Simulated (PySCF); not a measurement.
**TPSS/aug-cc-pVDZ run of CH2F2 (difluoromethane)**

What is the vertical electron affinity of CH2F2 (difluoromethane) at TPSS/aug-cc-pVDZ? Input form: a Python script.

The results are computed with PySCF 2.14.0.

4 further runs of the same task are left out: 4 set aside as unsound or not needed. Runs told in other sessions of the task aren't counted.

**What was measured.**

From NIST CCCBDB, for the gas: dipole moment 1.97 D.

How close the calculation comes is told below.

## Step 1: Starting point

The species is CH2F2 (5 atoms), meant as a singlet with charge 0. As SMILES, `FCF`. The coordinates come from a PBE0-D4/def2-TZVP relaxation.

Bond lengths: F1–C2 1.351 Å, C2–F3 1.351 Å, C2–H4 1.093 Å, C2–H5 1.094 Å. Angles: F1–C2–F3 108.6°, F1–C2–H4 108.8°, F1–C2–H5 108.8°, F3–C2–H4 108.8°, F3–C2–H5 108.8°, H4–C2–H5 113.0°.

## Step 2: A single-point energy at TPSS/aug-cc-pVDZ

Contents of run.py:

```python
# FCF
from pyscf import gto, dft

molecule = gto.Mole()
molecule.atom = [
    ('F', (-1.073300, 0.191200, 0.698300)),
    ('C', (0.010100, -0.016900, -0.082300)),
    ('F', (1.090500, -0.179200, 0.713200)),
    ('H', (-0.142700, -0.932900, -0.659500)),
    ('H', (0.165300, 0.864200, -0.711100)),
]
molecule.spin = 0
molecule.basis = 'aug-cc-pvdz'
molecule.verbose = 3
molecule.max_memory = 1860
molecule.build()

ks = dft.RKS(molecule)
ks.xc = 'tpss'
ks.conv_tol = 1e-10
ks.grids.level = 5
ks.kernel()
if not ks.converged:
    ks = ks.newton().run(ks.mo_coeff, ks.mo_occ)

energy = ks.e_tot
print('E = %.10f Eh' % energy)
```

Launch:

```sh
OMP_NUM_THREADS=1 python run.py
```

The log of the run:

```text
converged SCF energy = -239.040658177313
E = -239.0406581773 Eh
```

Wall time 7.2 s (1 thread of AMD EPYC 9R45 (Zen 5), shared host); peak memory 0.47 GiB.

## Step 3: The doublet anion

Contents of mol.xyz:

```xyz
5
CH2F2
F     -1.073300     0.191200     0.698300
C      0.010100    -0.016900    -0.082300
F      1.090500    -0.179200     0.713200
H     -0.142700    -0.932900    -0.659500
H      0.165300     0.864200    -0.711100
```

Contents of job.py:

```python
from pyscf import gto, dft

molecule = gto.M(
    atom='mol.xyz',
    charge=-1,
    spin=1,
    max_memory=1860,
    basis='aug-cc-pvdz',
    verbose=4,
)

ks = dft.UKS(molecule)
ks.xc = 'tpss'
ks.grids.level = 5
ks.conv_tol = 1e-10
ks.kernel()
if not ks.converged:
    ks = ks.newton().run(ks.mo_coeff, ks.mo_occ)

etot = ks.e_tot
print('E = %.10f Eh' % etot)
```

Launch:

```sh
OMP_NUM_THREADS=1 python job.py
```

The log of the run:

```text
PySCF version 2.14.0

[INPUT] num. atoms = 5
[INPUT] num. electrons = 27
[INPUT] charge = -1
[INPUT] spin (= nelec alpha-beta = 2S) = 1
[INPUT] symmetry False subgroup None
[INPUT] Mole.unit = angstrom
[INPUT] Symbol           X                Y                Z      unit          X                Y                Z       unit  Magmom
[INPUT]  1 F     -1.073300000000   0.191200000000   0.698300000000 AA   -2.028243049496   0.361315635017   1.319595752784 Bohr   0.0
[INPUT]  2 C      0.010100000000  -0.016900000000  -0.082300000000 AA    0.019086233858  -0.031936371505  -0.155524460052 Bohr   0.0
[INPUT]  3 F      1.090500000000  -0.179200000000   0.713200000000 AA    2.060746338838  -0.338638921522   1.347752672040 Bohr   0.0
[INPUT]  4 H     -0.142700000000  -0.932900000000  -0.659500000000 AA   -0.269663917975  -1.762925501607  -1.246274379151 Bohr   0.0
[INPUT]  5 H      0.165300000000   0.864200000000  -0.711100000000 AA    0.312371728391   1.633101316849  -1.343784247178 Bohr   0.0

nuclear repulsion = 77.4682105673984
number of shells = 34
number of NR pGTOs = 127
number of NR cGTOs = 87
basis = aug-cc-pvdz
ecp = {}

******** <class 'pyscf.dft.uks.UKS'> ********
method = UKS
initial guess = minao
damping factor = 0
level_shift factor = 0
DIIS = <class 'pyscf.scf.diis.CDIIS'>
diis_start_cycle = 1
diis_space = 8
diis_damp = 0
SCF conv_tol = 1e-10
SCF conv_tol_grad = None
SCF max_cycles = 50
direct_scf = True
direct_scf_tol = 1e-13
number electrons alpha = 14  beta = 13
XC library pyscf.dft.libxc version 7.0.0
    S. Lehtola, C. Steigemann, M. J.T. Oliveira, and M. A.L. Marques.,  SoftwareX 7, 1–5 (2018)
XC functionals = tpss
    J. Tao, J. P. Perdew, V. N. Staroverov, and G. E. Scuseria.,  Phys. Rev. Lett. 91, 146401 (2003)
    J. Tao, J. P. Perdew, V. N. Staroverov, and G. E. Scuseria.,  Phys. Rev. Lett. 91, 146401 (2003)
radial grids:
    Treutler-Ahlrichs [JCP 102, 346 (1995); DOI:10.1063/1.469408] (M4) radial grids

becke partition: Becke, JCP 88, 2547 (1988); DOI:10.1063/1.454033
pruning grids: <function nwchem_prune>
grids dens level: 5
symmetrized grids: False
atomic radii adjust function: <function treutler_atomic_radii_adjust>
small_rho_cutoff = 0
Set gradient conv threshold to 1e-05
tot grids = 177816
init E= -239.263879871541
[... the frontier-level lines of each cycle are left out ...]


cycle= 1 E= -238.946318675476  delta_E= 0.318  |g|= 0.398  |ddm|= 4.41
cycle= 2 E= -238.840602071849  delta_E= 0.106  |g|= 0.739  |ddm|= 16.3
cycle= 3 E= -239.016673529191  delta_E= -0.176  |g|= 0.0371  |ddm|= 1.78
cycle= 4 E= -239.017395437988  delta_E= -0.000722  |g|= 0.0127  |ddm|= 1.12
cycle= 5 E= -239.017483325676  delta_E= -8.79e-05  |g|= 0.00561  |ddm|= 0.728
cycle= 6 E= -239.017503716347  delta_E= -2.04e-05  |g|= 0.00112  |ddm|= 0.409
cycle= 7 E= -239.017504987959  delta_E= -1.27e-06  |g|= 0.000287  |ddm|= 0.173
cycle= 8 E= -239.017505133102  delta_E= -1.45e-07  |g|= 8.4e-05  |ddm|= 0.0687
cycle= 9 E= -239.017505143495  delta_E= -1.04e-08  |g|= 3.67e-05  |ddm|= 0.0197
cycle= 10 E= -239.017505144258  delta_E= -7.64e-10  |g|= 3.17e-05  |ddm|= 0.00416
cycle= 11 E= -239.017505144729  delta_E= -4.7e-10  |g|= 5.53e-06  |ddm|= 0.00216
cycle= 12 E= -239.01750514476  delta_E= -3.1e-11  |g|= 1.39e-06  |ddm|= 0.00114
Extra cycle  E= -239.017505144758  delta_E= 1.82e-12  |g|= 2.42e-06  |ddm|= 6.65e-05
converged SCF energy = -239.017505144758  <S^2> = 0.75017169  2S+1 = 2.0001717
E = -239.0175051448 Eh
```

Wall time 16 s (1 thread of AMD EPYC 9R45 (Zen 5), shared host); peak memory 0.49 GiB.

## Step 4: Outcome

Level: TPSS/aug-cc-pVDZ.

```
                                         quantity          value
                      singlet CH2F2: total energy  -239.04066 Eh
                     singlet CH2F2: dipole moment         1.83 D
                       singlet CH2F2: HOMO energy       -8.29 eV
                       singlet CH2F2: LUMO energy       -0.29 eV
                     singlet CH2F2: HOMO–LUMO gap        7.99 eV
                      doublet anion: total energy  -239.01751 Eh
doublet anion: HOMO energy (highest over α and β)        1.88 eV
 doublet anion: LUMO energy (lowest over α and β)        2.33 eV
                              doublet anion: ⟨S²⟩          0.750
vertical electron affinity (to the doublet anion)      -0.630 eV
```

What this shows: The anion lies 0.63 eV (60.8 kJ/mol) above the neutral: the electron isn't bound at this level, and such a value depends on the basis. At TPSS/aug-cc-pVDZ: The measured dipole moment is 1.97 D (NIST CCCBDB); the computed value is 0.14 D (7 %) too low. The HOMO (doublet anion) lies at positive energy, 1.88 eV, from the functional's self-interaction, a short basis or an electron that isn't bound; only total energies against the neutral tell.
